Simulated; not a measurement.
# BeNaH (singlet): PBE, r2SCAN, PBE0 over a scan of the distance Be1–H3, cc-pVTZ, part 2 of 3

Gaussian basis; cc-pVTZ, all electrons in the functionals. The steps go on from the part before.

### 19 r2SCAN, 2.159 Å

Input file in.yaml:

```yaml
crystal:
  periodic: [false, false, false]
  atoms:
    - {symbol: Be, position_ang: [0.000000, 0.000000, 0.172800]}
    - {symbol: Na, position_ang: [0.000000, 0.000000, -2.504600]}
    - {symbol: H, position_ang: [0.000000, 0.000000, 2.331800]}
basis:
  gaussian: {orbitals: cc-pVTZ}
hamiltonian: {xc: {name: r2SCAN}}
output: {forces: true}
```

Command:

```sh
> dft run in.yaml --threads 1 --pin off --events-out ev --progress --plain --max-ram 2393MiB
```

Standard output (excerpt; [...] marks lines left out):

```text
Functional definition: r2SCAN
  name "r2SCAN"
  cite "Furness, Kaplan, Ning, Perdew & Sun, J. Phys. Chem. Lett. 11, 8208 (2020) doi:10.1021/acs.jpclett.0c02405"
  cite "Furness, Kaplan, Ning, Perdew & Sun, J. Phys. Chem. Lett. 11, 9248 (2020) doi:10.1021/acs.jpclett.0c03077"
  parent r2scan
[...]
486 factors; their error is unknown
[...]
reference -4829.58384547 eV, -177.4839327116 hartree; 8, 8 occupied and 70, 70 virtual orbitals, 486 factors
Total energy: -4829.58384547 eV, -177.4839327116 hartree
Atom 0 at     0.000000     0.000000     0.172800 Å, force     0.000000     0.000000     2.286734 eV/Å
Atom 1 at     0.000000     0.000000    -2.504600 Å, force    -0.000000    -0.000000    -0.041517 eV/Å
Atom 2 at     0.000000     0.000000     2.331800 Å, force    -0.000000    -0.000000    -2.245218 eV/Å
Dipole moment:    -0.000000    -0.000000    -1.837873 e Å
```

It took 1.8 s on 1 thread of Intel Xeon at 2.60GHz, shared host.

From 1.369 Å: +1.523 eV.

### 20 r2SCAN, 2.572 Å

Input file in.yaml:

```yaml
crystal:
  periodic: [false, false, false]
  atoms:
    - {symbol: Be, position_ang: [0.000000, 0.000000, 0.035133]}
    - {symbol: Na, position_ang: [0.000000, 0.000000, -2.642267]}
    - {symbol: H, position_ang: [0.000000, 0.000000, 2.607133]}
basis:
  gaussian: {orbitals: cc-pVTZ}
magnetization: {spin_polarized: true, initial_magnetization: 0}
hamiltonian: {xc: {name: r2SCAN}}
output: {forces: true}
```

Launched as before.

Standard output:

```text
Functional definition: r2SCAN
  name "r2SCAN"
  cite "Furness, Kaplan, Ning, Perdew & Sun, J. Phys. Chem. Lett. 11, 8208 (2020) doi:10.1021/acs.jpclett.0c02405"
  cite "Furness, Kaplan, Ning, Perdew & Sun, J. Phys. Chem. Lett. 11, 9248 (2020) doi:10.1021/acs.jpclett.0c03077"
  parent r2scan
  parameter k0 = 0.174
  parameter k1 = 0.065
  parameter a1 = 4.9479
  exchange = r2scan_x(k0 = k0, k1 = k1, a1 = a1)
  correlation = r2scan_c
486 factors; their error is unknown
mean field evaluation 1: about -4826.8693 eV, gradient 1.0e1 eV
mean field evaluation 2: about -4815.8543 eV, gradient 1.6e1 eV
mean field evaluation 4: about -4828.6894 eV, gradient 2.2e0 eV
mean field evaluation 8: about -4828.7699 eV, gradient 7.7e-2 eV
mean field evaluation 16: about -4828.7496 eV, gradient 1.2e-4 eV
mean field evaluation 32: about -4828.7545 eV, gradient 3.3e-5 eV
mean field evaluation 64: about -4828.7545 eV, gradient 9.7e-6 eV
mean field -4828.75445362 eV, -177.4534531231 hartree, gradient 9.7e-6 eV, S^2 0.127326; 5 other end points of the search recorded, 0 dependent functions left out
the calculation of the forces begins
reference -4828.75449316 eV, -177.4534545764 hartree; 8, 8 occupied and 70, 70 virtual orbitals, 486 factors
Total energy: -4828.75449316 eV, -177.4534545764 hartree
Atom 0 at     0.000000     0.000000     0.035133 Å, force     0.000000     0.000000     1.742612 eV/Å
Atom 1 at     0.000000     0.000000    -2.642267 Å, force    -0.000000    -0.000000    -0.099657 eV/Å
Atom 2 at     0.000000     0.000000     2.607133 Å, force    -0.000000    -0.000000    -1.642955 eV/Å
Dipole moment:     0.000000    -0.000000    -2.031393 e Å
```

It took 12 s on 1 thread of Intel Xeon at 2.60GHz, shared host.

From the report: ⟨S²⟩ of the determinant 0.127 (pure singlet: 0.00).

From 1.369 Å: +2.353 eV.

### 21 r2SCAN, 2.997 Å

Input file in.yaml:

```yaml
crystal:
  periodic: [false, false, false]
  atoms:
    - {symbol: Be, position_ang: [0.000000, 0.000000, 0.106533]}
    - {symbol: Na, position_ang: [0.000000, 0.000000, 2.783933]}
    - {symbol: H, position_ang: [0.000000, 0.000000, -2.890467]}
basis:
  gaussian: {orbitals: cc-pVTZ}
magnetization: {spin_polarized: true, initial_magnetization: 0}
hamiltonian: {xc: {name: r2SCAN}}
```

The command is unchanged.

Standard output (excerpt; [...] marks lines left out):

```text
Functional definition: r2SCAN
  name "r2SCAN"
  cite "Furness, Kaplan, Ning, Perdew & Sun, J. Phys. Chem. Lett. 11, 8208 (2020) doi:10.1021/acs.jpclett.0c02405"
  cite "Furness, Kaplan, Ning, Perdew & Sun, J. Phys. Chem. Lett. 11, 9248 (2020) doi:10.1021/acs.jpclett.0c03077"
  parent r2scan
[...]
486 factors; their error is unknown
[...]
mean field -4828.27154891 eV, -177.4357067023 hartree, gradient 9.5e-6 eV, S^2 0.587739; 5 other end points of the search recorded, 0 dependent functions left out
reference -4828.27158350 eV, -177.4357079735 hartree; 8, 8 occupied and 70, 70 virtual orbitals, 486 factors
Total energy: -4828.27158350 eV, -177.4357079735 hartree
```

It took 13 s on 1 thread of Intel Xeon at 2.60GHz, shared host.

From the report: ⟨S²⟩ of the determinant 0.588 (pure singlet: 0.00). The determinant of r2SCAN (⟨S²⟩ 0.59) is far from a pure spin state, so its energy mixes those of several spin states; that is harmless only where they are near-degenerate.

From 1.369 Å: +2.836 eV.

### 22 r2SCAN, 3.628 Å

Input file in.yaml:

```yaml
crystal:
  periodic: [false, false, false]
  atoms:
    - {symbol: Be, position_ang: [0.000000, 0.000000, -0.316867]}
    - {symbol: Na, position_ang: [0.000000, 0.000000, -2.994267]}
    - {symbol: H, position_ang: [0.000000, 0.000000, 3.311133]}
basis:
  gaussian: {orbitals: cc-pVTZ}
magnetization: {spin_polarized: true, initial_magnetization: 0}
hamiltonian: {xc: {name: r2SCAN}}
```

Launched as before.

Standard output (excerpt; [...] marks lines left out):

```text
Functional definition: r2SCAN
  name "r2SCAN"
  cite "Furness, Kaplan, Ning, Perdew & Sun, J. Phys. Chem. Lett. 11, 8208 (2020) doi:10.1021/acs.jpclett.0c02405"
  cite "Furness, Kaplan, Ning, Perdew & Sun, J. Phys. Chem. Lett. 11, 9248 (2020) doi:10.1021/acs.jpclett.0c03077"
  parent r2scan
[...]
486 factors; their error is unknown
[...]
mean field -4827.94039978 eV, -177.4235371962 hartree, gradient 9.8e-6 eV, S^2 0.809280; 11 other end points of the search recorded, 0 dependent functions left out
reference -4827.94043308 eV, -177.4235384200 hartree; 8, 8 occupied and 70, 70 virtual orbitals, 486 factors
Total energy: -4827.94043308 eV, -177.4235384200 hartree
```

It took 22 s on 1 thread of Intel Xeon at 2.60GHz, shared host.

From the report: ⟨S²⟩ of the determinant 0.809 (pure singlet: 0.00). The determinant of r2SCAN (⟨S²⟩ 0.81) is far from a pure spin state, so its energy mixes those of several spin states; that is harmless only where they are near-degenerate.

From 1.369 Å: +3.167 eV.

### 23 r2SCAN, 4.566 Å

Input file in.yaml:

```yaml
crystal:
  periodic: [false, false, false]
  atoms:
    - {symbol: Be, position_ang: [0.000000, 0.000000, -0.629533]}
    - {symbol: Na, position_ang: [0.000000, 0.000000, -3.306933]}
    - {symbol: H, position_ang: [0.000000, 0.000000, 3.936467]}
basis:
  gaussian: {orbitals: cc-pVTZ}
magnetization: {spin_polarized: true, initial_magnetization: 0}
hamiltonian: {xc: {name: r2SCAN}}
```

Launched as before.

Standard output (excerpt; [...] marks lines left out):

```text
Functional definition: r2SCAN
  name "r2SCAN"
  cite "Furness, Kaplan, Ning, Perdew & Sun, J. Phys. Chem. Lett. 11, 8208 (2020) doi:10.1021/acs.jpclett.0c02405"
  cite "Furness, Kaplan, Ning, Perdew & Sun, J. Phys. Chem. Lett. 11, 9248 (2020) doi:10.1021/acs.jpclett.0c03077"
  parent r2scan
[...]
486 factors; their error is unknown
[...]
mean field -4827.75399769 eV, -177.4166870460 hartree, gradient 1.5e-5 eV, S^2 0.932416; 8 other end points of the search recorded, 0 dependent functions left out
reference -4827.75403168 eV, -177.4166882949 hartree; 8, 8 occupied and 70, 70 virtual orbitals, 486 factors
Total energy: -4827.75403168 eV, -177.4166882949 hartree
```

It took 16 s on 1 thread of Intel Xeon at 2.60GHz, shared host.

From the report: ⟨S²⟩ of the determinant 0.932 (pure singlet: 0.00). The determinant of r2SCAN (⟨S²⟩ 0.93) is far from a pure spin state, so its energy mixes those of several spin states; that is harmless only where they are near-degenerate.

From 1.369 Å: +3.353 eV.

### 24 PBE0, 1.084 Å

Input file in.yaml:

```yaml
crystal:
  periodic: [false, false, false]
  atoms:
    - {symbol: Be, position_ang: [0.000000, 0.000000, 0.531133]}
    - {symbol: Na, position_ang: [0.000000, 0.000000, -2.146267]}
    - {symbol: H, position_ang: [0.000000, 0.000000, 1.615133]}
basis:
  gaussian: {orbitals: cc-pVTZ}
magnetization: {spin_polarized: true, initial_magnetization: 0}
hamiltonian: {xc: {name: PBE0}}
output: {forces: true, orbitals: {seedname: orbitals}}
```

Same command.

Standard output (excerpt; [...] marks lines left out):

```text
Functional definition: PBE0
  name "PBE0"
  cite "Adamo & Barone, J. Chem. Phys. 110, 6158 (1999) doi:10.1063/1.478522"
  cite "Perdew, Burke & Ernzerhof, Phys. Rev. Lett. 77, 3865 (1996) doi:10.1103/PhysRevLett.77.3865"
  parent pbe
[...]
489 factors; their error is unknown
[...]
mean field -4828.06326142 eV, -177.4280522782 hartree, gradient 9.6e-7 eV, S^2 0.000000; 2 other end points of the search recorded, 0 dependent functions left out
[...]
reference -4828.06329903 eV, -177.4280536605 hartree; 8, 8 occupied and 70, 70 virtual orbitals, 489 factors
Total energy: -4828.06329903 eV, -177.4280536605 hartree
Atom 0 at     0.000000     0.000000     0.531133 Å, force     0.000000    -0.000000    -6.877340 eV/Å
Atom 1 at     0.000000     0.000000    -2.146267 Å, force    -0.000000     0.000000    -0.012821 eV/Å
Atom 2 at     0.000000     0.000000     1.615133 Å, force    -0.000000     0.000000     6.890161 eV/Å
Dipole moment:     0.000000    -0.000000    -0.920606 e Å
```

Run time: 2.8 s. Hardware: 1 thread of Intel Xeon at 2.60GHz, shared host.

From the report: ⟨S²⟩ of the determinant 0.000 (pure singlet: 0.00).

### 25 PBE0, 1.216 Å

Input file in.yaml:

```yaml
crystal:
  periodic: [false, false, false]
  atoms:
    - {symbol: Be, position_ang: [0.000000, 0.000000, 0.487133]}
    - {symbol: Na, position_ang: [0.000000, 0.000000, -2.190267]}
    - {symbol: H, position_ang: [0.000000, 0.000000, 1.703133]}
basis:
  gaussian: {orbitals: cc-pVTZ}
hamiltonian: {xc: {name: PBE0}}
output: {forces: true, orbitals: {seedname: orbitals}}
```

Same command.

Standard output (excerpt; [...] marks lines left out):

```text
Functional definition: PBE0
  name "PBE0"
  cite "Adamo & Barone, J. Chem. Phys. 110, 6158 (1999) doi:10.1063/1.478522"
  cite "Perdew, Burke & Ernzerhof, Phys. Rev. Lett. 77, 3865 (1996) doi:10.1103/PhysRevLett.77.3865"
  parent pbe
[...]
489 factors; their error is unknown
[...]
mean field -4828.66710509 eV, -177.4502431238 hartree, gradient 3.4e-5 eV, S^2 0.000000; 0 other end points of the search recorded, 0 dependent functions left out
[...]
reference -4828.66714336 eV, -177.4502445305 hartree; 8, 8 occupied and 70, 70 virtual orbitals, 489 factors
Total energy: -4828.66714336 eV, -177.4502445305 hartree
Atom 0 at     0.000000     0.000000     0.487133 Å, force    -0.000000    -0.000000    -2.637096 eV/Å
Atom 1 at     0.000000     0.000000    -2.190267 Å, force     0.000000     0.000000    -0.009247 eV/Å
Atom 2 at     0.000000     0.000000     1.703133 Å, force     0.000000     0.000000     2.646342 eV/Å
Dipole moment:    -0.000000    -0.000000    -0.993229 e Å
```

Run time: 1.1 s. Hardware: 1 thread of Intel Xeon at 2.60GHz, shared host.

### 26 PBE0, 1.369 Å

Input file in.yaml:

```yaml
crystal:
  periodic: [false, false, false]
  atoms:
    - {symbol: Be, position_ang: [0.000000, 0.000000, 0.436100]}
    - {symbol: Na, position_ang: [0.000000, 0.000000, -2.241300]}
    - {symbol: H, position_ang: [0.000000, 0.000000, 1.805200]}
basis:
  gaussian: {orbitals: cc-pVTZ}
hamiltonian: {xc: {name: PBE0}}
output: {forces: true, orbitals: {seedname: orbitals}}
```

Launched as before.

Standard output (excerpt; [...] marks lines left out):

```text
Functional definition: PBE0
  name "PBE0"
  cite "Adamo & Barone, J. Chem. Phys. 110, 6158 (1999) doi:10.1063/1.478522"
  cite "Perdew, Burke & Ernzerhof, Phys. Rev. Lett. 77, 3865 (1996) doi:10.1103/PhysRevLett.77.3865"
  parent pbe
[...]
489 factors; their error is unknown
[...]
mean field -4828.84148989 eV, -177.4566516472 hartree, gradient 2.9e-5 eV, S^2 0.000000; 0 other end points of the search recorded, 0 dependent functions left out
[...]
reference -4828.84152900 eV, -177.4566530845 hartree; 8, 8 occupied and 70, 70 virtual orbitals, 489 factors
Total energy: -4828.84152900 eV, -177.4566530845 hartree
Atom 0 at     0.000000     0.000000     0.436100 Å, force     0.000000    -0.000000     0.078564 eV/Å
Atom 1 at     0.000000     0.000000    -2.241300 Å, force    -0.000000     0.000000    -0.001639 eV/Å
Atom 2 at     0.000000     0.000000     1.805200 Å, force    -0.000000    -0.000000    -0.076925 eV/Å
Dipole moment:    -0.000000    -0.000000    -1.098346 e Å
```

It took 1.1 s on 1 thread of Intel Xeon at 2.60GHz, shared host.

### 27 PBE0, 1.475 Å

Input file in.yaml:

```yaml
crystal:
  periodic: [false, false, false]
  atoms:
    - {symbol: Be, position_ang: [0.000000, 0.000000, -0.400800]}
    - {symbol: Na, position_ang: [0.000000, 0.000000, 2.276600]}
    - {symbol: H, position_ang: [0.000000, 0.000000, -1.875800]}
basis:
  gaussian: {orbitals: cc-pVTZ}
hamiltonian: {xc: {name: PBE0}}
output: {orbitals: {seedname: orbitals}}
```

Same command.

Standard output (excerpt; [...] marks lines left out):

```text
Functional definition: PBE0
  name "PBE0"
  cite "Adamo & Barone, J. Chem. Phys. 110, 6158 (1999) doi:10.1063/1.478522"
  cite "Perdew, Burke & Ernzerhof, Phys. Rev. Lett. 77, 3865 (1996) doi:10.1103/PhysRevLett.77.3865"
  parent pbe
[...]
489 factors; their error is unknown
[...]
mean field -4828.77233317 eV, -177.4541101846 hartree, gradient 7.8e-5 eV, S^2 0.000000; 0 other end points of the search recorded, 0 dependent functions left out
reference -4828.77237305 eV, -177.4541116503 hartree; 8, 8 occupied and 70, 70 virtual orbitals, 489 factors
Total energy: -4828.77237305 eV, -177.4541116503 hartree
```

Run time: 0.84 s. Hardware: 1 thread of Intel Xeon at 2.60GHz, shared host.

From 1.369 Å: +0.069 eV.

### 28 PBE0, 1.680 Å

Input file in.yaml:

```yaml
crystal:
  periodic: [false, false, false]
  atoms:
    - {symbol: Be, position_ang: [0.000000, 0.000000, 0.332467]}
    - {symbol: Na, position_ang: [0.000000, 0.000000, -2.344933]}
    - {symbol: H, position_ang: [0.000000, 0.000000, 2.012467]}
basis:
  gaussian: {orbitals: cc-pVTZ}
hamiltonian: {xc: {name: PBE0}}
output: {forces: true, orbitals: {seedname: orbitals}}
```

Same command.

Standard output (excerpt; [...] marks lines left out):

```text
Functional definition: PBE0
  name "PBE0"
  cite "Adamo & Barone, J. Chem. Phys. 110, 6158 (1999) doi:10.1063/1.478522"
  cite "Perdew, Burke & Ernzerhof, Phys. Rev. Lett. 77, 3865 (1996) doi:10.1103/PhysRevLett.77.3865"
  parent pbe
[...]
489 factors; their error is unknown
[...]
mean field -4828.41539945 eV, -177.4409931123 hartree, gradient 2.7e-5 eV, S^2 0.000000; 0 other end points of the search recorded, 0 dependent functions left out
[...]
reference -4828.41544085 eV, -177.4409946338 hartree; 8, 8 occupied and 70, 70 virtual orbitals, 489 factors
Total energy: -4828.41544085 eV, -177.4409946338 hartree
Atom 0 at     0.000000     0.000000     0.332467 Å, force    -0.000000     0.000000     2.145579 eV/Å
Atom 1 at     0.000000     0.000000    -2.344933 Å, force     0.000000    -0.000000     0.015764 eV/Å
Atom 2 at     0.000000     0.000000     2.012467 Å, force     0.000000    -0.000000    -2.161343 eV/Å
Dipole moment:    -0.000000     0.000000    -1.358384 e Å
```

Wall time 1.1 s (1 thread of Intel Xeon at 2.60GHz, shared host).

From 1.369 Å: +0.426 eV.

### 29 PBE0, 1.862 Å

Input file in.yaml:

```yaml
crystal:
  periodic: [false, false, false]
  atoms:
    - {symbol: Be, position_ang: [0.000000, 0.000000, 0.271800]}
    - {symbol: Na, position_ang: [0.000000, 0.000000, -2.405600]}
    - {symbol: H, position_ang: [0.000000, 0.000000, 2.133800]}
basis:
  gaussian: {orbitals: cc-pVTZ}
hamiltonian: {xc: {name: PBE0}}
output: {orbitals: {seedname: orbitals}}
```

Same command.

Standard output (excerpt; [...] marks lines left out):

```text
Functional definition: PBE0
  name "PBE0"
  cite "Adamo & Barone, J. Chem. Phys. 110, 6158 (1999) doi:10.1063/1.478522"
  cite "Perdew, Burke & Ernzerhof, Phys. Rev. Lett. 77, 3865 (1996) doi:10.1103/PhysRevLett.77.3865"
  parent pbe
[...]
489 factors; their error is unknown
[...]
mean field -4827.99167156 eV, -177.4254213997 hartree, gradient 2.2e-5 eV, S^2 0.000000; 0 other end points of the search recorded, 0 dependent functions left out
reference -4827.99171406 eV, -177.4254229615 hartree; 8, 8 occupied and 70, 70 virtual orbitals, 489 factors
Total energy: -4827.99171406 eV, -177.4254229615 hartree
```

It took 0.96 s on 1 thread of Intel Xeon at 2.60GHz, shared host.

From 1.369 Å: +0.850 eV.

### 30 PBE0, 2.159 Å

Input file in.yaml:

```yaml
crystal:
  periodic: [false, false, false]
  atoms:
    - {symbol: Be, position_ang: [0.000000, 0.000000, 0.172800]}
    - {symbol: Na, position_ang: [0.000000, 0.000000, -2.504600]}
    - {symbol: H, position_ang: [0.000000, 0.000000, 2.331800]}
basis:
  gaussian: {orbitals: cc-pVTZ}
hamiltonian: {xc: {name: PBE0}}
output: {forces: true, orbitals: {seedname: orbitals}}
```

Same command.

Standard output (excerpt; [...] marks lines left out):

```text
Functional definition: PBE0
  name "PBE0"
  cite "Adamo & Barone, J. Chem. Phys. 110, 6158 (1999) doi:10.1063/1.478522"
  cite "Perdew, Burke & Ernzerhof, Phys. Rev. Lett. 77, 3865 (1996) doi:10.1103/PhysRevLett.77.3865"
  parent pbe
[...]
489 factors; their error is unknown
[...]
mean field -4827.27509286 eV, -177.3990876181 hartree, gradient 5.0e-6 eV, S^2 0.000000; 0 other end points of the search recorded, 0 dependent functions left out
[...]
reference -4827.27513659 eV, -177.3990892251 hartree; 8, 8 occupied and 70, 70 virtual orbitals, 489 factors
Total energy: -4827.27513659 eV, -177.3990892251 hartree
Atom 0 at     0.000000     0.000000     0.172800 Å, force     0.000000    -0.000000     2.305694 eV/Å
Atom 1 at     0.000000     0.000000    -2.504600 Å, force    -0.000000     0.000000     0.023427 eV/Å
Atom 2 at     0.000000     0.000000     2.331800 Å, force    -0.000000     0.000000    -2.329122 eV/Å
Dipole moment:    -0.000000    -0.000000    -1.807664 e Å
```

Run time: 1.2 s. Hardware: 1 thread of Intel Xeon at 2.60GHz, shared host.

From 1.369 Å: +1.566 eV.

### 31 PBE0, 2.572 Å

Input file in.yaml:

```yaml
crystal:
  periodic: [false, false, false]
  atoms:
    - {symbol: Be, position_ang: [0.000000, 0.000000, 0.035133]}
    - {symbol: Na, position_ang: [0.000000, 0.000000, -2.642267]}
    - {symbol: H, position_ang: [0.000000, 0.000000, 2.607133]}
basis:
  gaussian: {orbitals: cc-pVTZ}
magnetization: {spin_polarized: true, initial_magnetization: 0}
hamiltonian: {xc: {name: PBE0}}
output: {forces: true, orbitals: {seedname: orbitals}}
```

The command is unchanged.

Standard output (excerpt; [...] marks lines left out):

```text
Functional definition: PBE0
  name "PBE0"
  cite "Adamo & Barone, J. Chem. Phys. 110, 6158 (1999) doi:10.1063/1.478522"
  cite "Perdew, Burke & Ernzerhof, Phys. Rev. Lett. 77, 3865 (1996) doi:10.1103/PhysRevLett.77.3865"
  parent pbe
[...]
489 factors; their error is unknown
[...]
mean field -4826.40375720 eV, -177.3670666233 hartree, gradient 3.5e-6 eV, S^2 0.000000; 2 other end points of the search recorded, 0 dependent functions left out
[...]
reference -4826.40380152 eV, -177.3670682519 hartree; 8, 8 occupied and 70, 70 virtual orbitals, 489 factors
Total energy: -4826.40380152 eV, -177.3670682519 hartree
Atom 0 at     0.000000     0.000000     0.035133 Å, force     0.000000    -0.000000     1.870595 eV/Å
Atom 1 at     0.000000     0.000000    -2.642267 Å, force     0.000000     0.000000     0.001259 eV/Å
Atom 2 at     0.000000     0.000000     2.607133 Å, force    -0.000000     0.000000    -1.871854 eV/Å
Dipole moment:     0.000000    -0.000000    -2.164674 e Å
```

It took 4 s on 1 thread of Intel Xeon at 2.60GHz, shared host.

From the report: ⟨S²⟩ of the determinant 0.000 (pure singlet: 0.00).

From 1.369 Å: +2.438 eV.

### 32 PBE0, 2.997 Å

Input file in.yaml:

```yaml
crystal:
  periodic: [false, false, false]
  atoms:
    - {symbol: Be, position_ang: [0.000000, 0.000000, 0.106533]}
    - {symbol: Na, position_ang: [0.000000, 0.000000, 2.783933]}
    - {symbol: H, position_ang: [0.000000, 0.000000, -2.890467]}
basis:
  gaussian: {orbitals: cc-pVTZ}
magnetization: {spin_polarized: true, initial_magnetization: 0}
hamiltonian: {xc: {name: PBE0}}
output: {orbitals: {seedname: orbitals}}
```

Launched as before.

Standard output (excerpt; [...] marks lines left out):

```text
Functional definition: PBE0
  name "PBE0"
  cite "Adamo & Barone, J. Chem. Phys. 110, 6158 (1999) doi:10.1063/1.478522"
  cite "Perdew, Burke & Ernzerhof, Phys. Rev. Lett. 77, 3865 (1996) doi:10.1103/PhysRevLett.77.3865"
  parent pbe
[...]
489 factors; their error is unknown
[...]
mean field -4825.83915239 eV, -177.3463177790 hartree, gradient 2.5e-5 eV, S^2 0.518985; 6 other end points of the search recorded, 0 dependent functions left out
reference -4825.83919516 eV, -177.3463193509 hartree; 8, 8 occupied and 70, 70 virtual orbitals, 489 factors
Total energy: -4825.83919516 eV, -177.3463193509 hartree
```

It took 4.7 s on 1 thread of Intel Xeon at 2.60GHz, shared host.

From the report: ⟨S²⟩ of the determinant 0.519 (pure singlet: 0.00). The determinant of PBE0 (⟨S²⟩ 0.52) is far from a pure spin state, so its energy mixes those of several spin states; that is harmless only where they are near-degenerate.

From 1.369 Å: +3.002 eV.

(Part 2 of 3 ends here.)
